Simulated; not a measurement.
# Computed properties of V

V:
```cif
data_V
_chemical_formula_sum 'V1'
_space_group_name_H-M_alt 'P 1'
_space_group_IT_number 1
_cell_length_a 2.57708
_cell_length_b 2.57708
_cell_length_c 2.57708
_cell_angle_alpha 109.471
_cell_angle_beta 109.471
_cell_angle_gamma 109.471
loop_
_space_group_symop_operation_xyz
  'x, y, z'
loop_
_atom_site_label
_atom_site_type_symbol
_atom_site_fract_x
_atom_site_fract_y
_atom_site_fract_z
_atom_site_occupancy
V1 V 0.00000 0.00000 0.00000 1
```

Space group Im-3m (No. 229), bcc (W type); conventional cell a = 2.976 Å, b = 2.976 Å, c = 2.976 Å, α = 90.00°, β = 90.00°, γ = 90.00°.

Method: DFT-r²SCAN+D4 with PAW potentials. Structure relaxed to zero pressure with the same functional. Other levels are named where they apply.

### Cell and energy

- Volume per atom = 13.18 Å³
- Density = 6.42 g/cm³

### Electronic structure

Electronic character: metallic (no gap)
Density of states at the Fermi level: 1.7 states/eV per atom (mean over ±0.08 eV)

### Magnetism

- Magnetic order = non-magnetic (starting moments vanished)

### Mechanics

Bulk modulus (Birch–Murnaghan fit): 195 GPa
Pressure derivative B′: 3.8
Elastic constants (relaxed ions, GPa): C11 = 283, C12 = 153, C44 = 16.1
Mechanical stability: stable (all eigenvalues of C positive)
Hill bulk and shear moduli: 196 and 29.4 GPa
Young's modulus: 84.0 GPa
Poisson's ratio: 0.43
Debye temperature from the elastic constants: 307 K

Measured values beside these (the calculation is for a static lattice, so differences also hold thermal and zero-point effects unless the basis says static lattice):

| quantity | measured | r²SCAN+D4 | basis and source |
|---|---|---|---|
| a (Å) | 3.021 | 2.976 | static lattice; 0 K; static lattice: zero-point anharmonic expansion removed; as given in Daniel Mejia-Rodriguez, S. B. Trickey, Physical review. B. (2018), arXiv:1807.09216 |
| B₀ (GPa) | 161 | 195 | static lattice; 0 K; corrected for temperature and zero-point phonon effects; as given in H. Levämäki, M. P. J. Punkkinen, K. Kokko et al., Physical Review B (2014), arXiv:1402.3671 |
| C11 (GPa) | 232 | 283 | 0 K or low temperature; 0 K; extrapolated to 0 K; zero-point effects included; as given in Rui Wang, Xiaoxiao Ma, Linfeng Zhang et al., Physical Review Materials (2022), arXiv:2209.12322 |
| C12 (GPa) | 119 | 153 | 0 K or low temperature; 0 K; extrapolated to 0 K; zero-point effects included; as given in Rui Wang, Xiaoxiao Ma, Linfeng Zhang et al., Physical Review Materials (2022), arXiv:2209.12322 |
| C44 (GPa) | 46.0 | 16.1 | 0 K or low temperature; 0 K; extrapolated to 0 K; zero-point effects included; as given in Rui Wang, Xiaoxiao Ma, Linfeng Zhang et al., Physical Review Materials (2022), arXiv:2209.12322 |

The cell was relaxed with r²SCAN+D4 under the symmetry of its start. The workflow began spin-polarised and lost its moments. The pairwise dispersion correction was not fitted to metals. As this level gives no gap, shear constants depend on the k-mesh and smearing (Fermi–Dirac, 0.1 eV here). On the denser mesh and wider smearing of the elastic run this cell carries a stress of 0.4 GPa.

Potentials: the later of the program's two PAW sets.
